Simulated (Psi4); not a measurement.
ClNa, charge -1, doublet, at the geometry of the source list (a state made from the parent by changing its charge; the spin is typed, not shown lowest) (a gas-phase anion, which may not be bound at this level); CAM-B3LYP/6-31G* run with Psi4.

Psi4 was given this input:
```
memory 2 GB

molecule mol {
-1 2
  Na   -0.689200   -0.608700   -0.647300
  Cl    0.689200    0.608700    0.647300
}

set basis 6-31g*
set reference uks
set damping_percentage 50

energy('cam-b3lyp')
print_variables()
```

Output, abridged:

```
   => Loading Basis Set <=

    Name: 6-31G*
    Role: ORBITAL
    Keyword: BASIS

         ---------------------------------------------------------
                                   SCF
               by Justin Turney, Rob Parrish, Andy Simmonett
                          and Daniel G. A. Smith
                              UKS Reference
         ---------------------------------------------------------

  ==> Geometry <==

    Molecular point group: c2v
    Full point group: C_inf_v

    Geometry (in Angstrom), charge = -1, multiplicity = 2:

       Center              X                  Y                   Z               Mass
    ------------   -----------------  -----------------  -----------------  -----------------
         NA           0.000000000000     0.000000000000    -1.356920478739    22.989769282000
         CL          -0.000000000000     0.000000000000     0.892087853837    34.968852682000

  Running in c2v symmetry.

  Rotational constants: A = ************  B =      0.24028  C =      0.24028 [cm^-1]
  Rotational constants: A = ************  B =   7203.39326  C =   7203.39326 [MHz]
  Nuclear repulsion =   43.999898516120595

  Charge       = -1
  Multiplicity = 2
  Electrons    = 29
  Nalpha       = 15
  Nbeta        = 14

  ==> Algorithm <==

  SCF Algorithm Type is DF.
  DIIS enabled.
  MOM disabled.
  Fractional occupation disabled.
  Guess Type is SAD.
  Energy threshold   = 1.00e-06
  Density threshold  = 1.00e-06
  Integral threshold = 1.00e-12

  ==> Primary Basis <==

  Basis Set: 6-31G*
    Blend: 6-31G*
    Number of shells: 16
    Number of basis functions: 38
    Number of Cartesian functions: 38
    Spherical Harmonics?: false
    Max angular momentum: 2

  ==> DFT Potential <==

   => LibXC <=

    Version 7.1.2
    S. Lehtola, C. Steigemann, M. J. T. Oliveira, and M. A. L. Marques,  SoftwareX 7, 1–5 (2018) (10.1016/j.softx.2017.11.002)

   => Composite Functional: CAM-B3LYP <=

    CAM-B3LYP Hyb-GGA Exchange-Correlation Functional

    T. Yanai, D. P. Tew, and N. C. Handy,  Chem. Phys. Lett. 393, 51 (2004) (10.1016/j.cplett.2004.06.011)

    Deriv               =              1
    GGA                 =           TRUE
    Meta                =          FALSE

    Exchange Hybrid     =           TRUE
    MP2 Hybrid          =          FALSE

   => Exchange Functionals <=

    0.3500         Becke 88 [omega = 0.3300]
    0.4600   Short-range recipe for B88 functional - erf [omega = 0.3300]

   => Exact (HF) Exchange <=

    0.4600            HF,LR [omega = 0.3300]
    0.1900               HF

   => Correlation Functionals <=

    0.1900   Vosko, Wilk & Nusair (VWN5)
    0.8100   Lee, Yang & Parr

   => LibXC Density Thresholds  <==

    XC_HYB_GGA_XC_CAM_B3LYP:  1.00E-14

   => Molecular Quadrature <=

    Radial Scheme          =       TREUTLER
    Pruning Scheme         =           NONE
    Nuclear Scheme         =       TREUTLER

    Blocking Scheme        =         OCTREE
    BS radius alpha        =              1
    Pruning alpha          =              1
    Radial Points          =             75
    Spherical Points       =            302
    Total Points           =          43513
    Total Blocks           =            437
    Max Points             =            255
    Max Functions          =             37
    Weights Tolerance      =       1.00E-15

   => Loading Basis Set <=

    Name: (6-31G* AUX)
    Role: JKFIT
    Keyword: DF_BASIS_SCF

  ==> Integral Setup <==

  SCF_SUBTYPE=INCORE selected. In-core MEM_DF algorithm will be used.
  Using in-core AOs.

  ==> MemDFJK: Density-Fitted J/K Matrices <==

    J tasked:                   Yes
    K tasked:                   Yes
    wK tasked:                  Yes
    Omega:                3.300E-01
    Algorithm:                 Core
    Schwarz Cutoff:           1E-12
    Mask sparsity (%):       0.6925
    Fitting Condition:        1E-10

   => Auxiliary Basis Set <=

  Basis Set: (6-31G* AUX)
    Blend: CC-PVDZ-JKFIT + DEF2-UNIVERSAL-JKFIT
    Number of shells: 70
    Number of basis functions: 267
    Number of Cartesian functions: 267
    Spherical Harmonics?: false
    Max angular momentum: 4

  Minimum eigenvalue in the overlap matrix is 8.7927215589E-03.
  Reciprocal condition number of the overlap matrix is 1.8566535523E-03.
    Using symmetric orthogonalization.

  ==> Pre-Iterations <==

  SCF Guess: Superposition of Atomic Densities via on-the-fly atomic UHF (no occupation information).

   -------------------------
    Irrep   Nso     Nmo
   -------------------------
     A1        20      20
     A2         2       2
     B1         8       8
     B2         8       8
   -------------------------
    Total      38      38
   -------------------------

  ==> Iterations <==

                           Total Energy        Delta E     RMS |[F,P]|

   @DF-UKS iter SAD:  -622.16581164490185   -6.22166e+02   0.00000e+00
   @DF-UKS iter   1:  -622.46555464067751   -2.99743e-01   1.51162e-02 ADIIS/DIIS
   @DF-UKS iter   2:  -622.49733931619016   -3.17847e-02   1.38394e-02 ADIIS/DIIS/DAMP=50%
   @DF-UKS iter   3:  -621.47928869995826    1.01805e+00   3.15064e-03 ADIIS/DIIS/DAMP=50%
   @DF-UKS iter   4:  -622.37253793253990   -8.93249e-01   4.87949e-03 ADIIS/DIIS/DAMP=50%
   @DF-UKS iter   5:  -622.29586936988630    7.66686e-02   2.72286e-03 ADIIS/DIIS/DAMP=50%
   @DF-UKS iter   6:  -622.30928738356306   -1.34180e-02   9.97118e-04 ADIIS/DIIS/DAMP=50%
   @DF-UKS iter   7:  -622.49475594386524   -1.85469e-01   1.15646e-03 ADIIS/DIIS/DAMP=50%
   @DF-UKS iter   8:  -622.50436166346810   -9.60572e-03   8.31349e-04 ADIIS/DIIS/DAMP=50%
   @DF-UKS iter   9:  -622.53824582606694   -3.38842e-02   8.49404e-04 ADIIS/DIIS/DAMP=50%
   @DF-UKS iter  10:  -622.54330652626595   -5.06070e-03   7.88447e-04 ADIIS/DIIS/DAMP=50%
   @DF-UKS iter  11:  -622.53445578585945    8.85074e-03   6.01018e-04 ADIIS/DIIS/DAMP=50%
   @DF-UKS iter  12:  -622.53202463315108    2.43115e-03   4.13741e-04 ADIIS/DIIS/DAMP=50%
[...]
   @DF-UKS iter  48:  -622.55747295997162    4.81667e-04   1.79081e-05 DIIS/DAMP=50%
   @DF-UKS iter  49:  -622.55722778283803    2.45177e-04   1.79983e-05 DIIS/DAMP=50%
   @DF-UKS iter  50:  -622.55806382587878   -8.36043e-04   2.51139e-05 DIIS/DAMP=50%
   @DF-UKS iter  51:  -622.55632171088337    1.74211e-03   1.72980e-05 DIIS/DAMP=50%
   @DF-UKS iter  52:  -622.55636419922598   -4.24883e-05   1.36428e-05 DIIS/DAMP=50%
   @DF-UKS iter  53:  -622.55709590766367   -7.31708e-04   1.40565e-05 DIIS/DAMP=50%
   @DF-UKS iter  54:  -622.55523658692789    1.85932e-03   6.31194e-06 DIIS/DAMP=50%
   @DF-UKS iter  55:  -622.55579317559273   -5.56589e-04   3.18922e-06 DIIS/DAMP=50%
   @DF-UKS iter  56:  -622.55717890987978   -1.38573e-03   3.99168e-06 DIIS/DAMP=50%
   @DF-UKS iter  57:  -622.55839962819982   -1.22072e-03   1.74339e-05 DIIS/DAMP=50%
   @DF-UKS iter  58:  -622.55618178831617    2.21784e-03   7.13221e-06 DIIS/DAMP=50%
   @DF-UKS iter  59:  -622.55588403504885    2.97753e-04   1.65094e-05 DIIS/DAMP=50%
   @DF-UKS iter  60:  -622.55730402306017   -1.41999e-03   1.31469e-05 DIIS/DAMP=50%
   @DF-UKS iter  61:  -622.55680995177511    4.94071e-04   1.37212e-05 DIIS/DAMP=50%
   @DF-UKS iter  62:  -622.55690457790365   -9.46261e-05   1.32059e-05 DIIS/DAMP=50%
   @DF-UKS iter  63:  -622.55706215286034   -1.57575e-04   1.28168e-05 DIIS/DAMP=50%
   @DF-UKS iter  64:  -622.55748532785901   -4.23175e-04   1.15958e-05 DIIS/DAMP=50%
   @DF-UKS iter  65:  -622.55733791673765    1.47411e-04   1.17433e-05 DIIS/DAMP=50%
   @DF-UKS iter  66:  -622.55793032995973   -5.92413e-04   1.04238e-05 DIIS/DAMP=50%
   @DF-UKS iter  67:  -622.55726146047186    6.68869e-04   1.28849e-05 DIIS/DAMP=50%
   @DF-UKS iter  68:  -622.55680200936808    4.59451e-04   1.34595e-05 DIIS/DAMP=50%
   @DF-UKS iter  69:  -622.55744939001681   -6.47381e-04   1.05336e-05 DIIS/DAMP=50%
   @DF-UKS iter  70:  -622.55689631334940    5.53077e-04   1.14084e-05 DIIS/DAMP=50%
   @DF-UKS iter  71:  -622.55746760749651   -5.71294e-04   1.41789e-05 DIIS/DAMP=50%
   @DF-UKS iter  72:  -622.55757638682951   -1.08779e-04   1.51228e-05 DIIS/DAMP=50%
   @DF-UKS iter  73:  -622.55735688964046    2.19497e-04   1.59877e-05 DIIS/DAMP=50%
   @DF-UKS iter  74:  -622.55702836441264    3.28525e-04   1.62609e-05 DIIS/DAMP=50%
   @DF-UKS iter  75:  -622.55704767541249   -1.93110e-05   1.55434e-05 DIIS/DAMP=50%
   @DF-UKS iter  76:  -622.55727332059598   -2.25645e-04   1.61267e-05 DIIS/DAMP=50%
   @DF-UKS iter  77:  -622.55820146354893   -9.28143e-04   1.87587e-05 DIIS/DAMP=50%
   @DF-UKS iter  78:  -622.55756429605822    6.37167e-04   2.45619e-05 DIIS/DAMP=50%
   @DF-UKS iter  79:  -622.55746140990709    1.02886e-04   2.73353e-05 DIIS/DAMP=50%
   @DF-UKS iter  80:  -622.55631137243950    1.15004e-03   2.77865e-05 DIIS/DAMP=50%
   @DF-UKS iter  81:  -622.55719015793397   -8.78785e-04   2.37948e-05 DIIS/DAMP=50%
   @DF-UKS iter  82:  -622.55660883116059    5.81327e-04   2.27354e-05 DIIS/DAMP=50%
   @DF-UKS iter  83:  -622.55716520997566   -5.56379e-04   1.89110e-05 DIIS/DAMP=50%
   @DF-UKS iter  84:  -622.55728724039830   -1.22030e-04   1.91179e-05 DIIS/DAMP=50%
   @DF-UKS iter  85:  -622.55728202723481    5.21316e-06   2.03114e-05 DIIS/DAMP=50%
   @DF-UKS iter  86:  -622.55769723584160   -4.15209e-04   2.09908e-05 DIIS/DAMP=50%
   @DF-UKS iter  87:  -622.55644111284585    1.25612e-03   2.29171e-05 DIIS/DAMP=50%
   @DF-UKS iter  88:  -622.55587345250444    5.67660e-04   1.80752e-05 DIIS/DAMP=50%
   @DF-UKS iter  89:  -622.55603615357404   -1.62701e-04   9.37857e-06 DIIS/DAMP=50%
   @DF-UKS iter  90:  -622.55404576653154    1.99039e-03   3.21895e-06 DIIS/DAMP=50%
   @DF-UKS iter  91:  -622.55559357636650   -1.54781e-03   2.09514e-05 DIIS/DAMP=50%
   @DF-UKS iter  92:  -622.55704483929117   -1.45126e-03   2.88377e-05 DIIS/DAMP=50%
   @DF-UKS iter  93:  -622.55649775967390    5.47080e-04   2.94941e-05 DIIS/DAMP=50%
   @DF-UKS iter  94:  -622.55784997809803   -1.35222e-03   3.08592e-05 DIIS/DAMP=50%
   @DF-UKS iter  95:  -622.55894813526800   -1.09816e-03   2.30423e-05 DIIS/DAMP=50%
   @DF-UKS iter  96:  -622.55861994621284    3.28189e-04   1.10491e-05 DIIS/DAMP=50%
   @DF-UKS iter  97:  -622.55826330437037    3.56642e-04   2.36132e-06 DIIS/DAMP=50%
   @DF-UKS iter  98:  -622.55773115803913    5.32146e-04   5.11423e-06 DIIS/DAMP=50%
   @DF-UKS iter  99:  -622.55692853155074    8.02626e-04   7.97158e-06 DIIS/DAMP=50%
   @DF-UKS iter 100:  -622.55722554372210   -2.97012e-04   7.43030e-06 DIIS/DAMP=50%

PsiException: Could not converge SCF iterations in 100 iterations.

  Failed to converge.

Traceback (most recent call last):
  File "psi4", line 375, in <module>
  File "<string>", line 24, in <module>
  File "site-packages/psi4/driver/driver.py", line 533, in energy
  File "site-packages/psi4/driver/procrouting/proc.py", line 2760, in run_scf
  File "site-packages/psi4/driver/procrouting/proc.py", line 2047, in scf_helper
  File "site-packages/psi4/driver/procrouting/scf_proc/scf_iterator.py", line 93, in scf_compute_energy
  File "site-packages/psi4/driver/procrouting/scf_proc/scf_iterator.py", line 86, in scf_compute_energy
  File "site-packages/psi4/driver/procrouting/scf_proc/scf_iterator.py", line 609, in scf_iterate

psi4.driver.p4util.exceptions.SCFConvergenceError: Could not converge SCF iterations in 100 iterations.

Printing out the relevant lines from the Psithon --> Python processed input file:
    ""","mol")
    core.IO.set_default_namespace("mol")
    core.set_global_option("BASIS", "6-31g*")
    core.set_global_option("REFERENCE", "uks")
    core.set_global_option("DAMPING_PERCENTAGE", 50)
--> energy('cam-b3lyp')
    print_variables()

!-------------------------------------------------------!
!                                                       !
!  Could not converge SCF iterations in 100 iterations. !
!                                                       !
!-------------------------------------------------------!
```

Convergence was not reached.
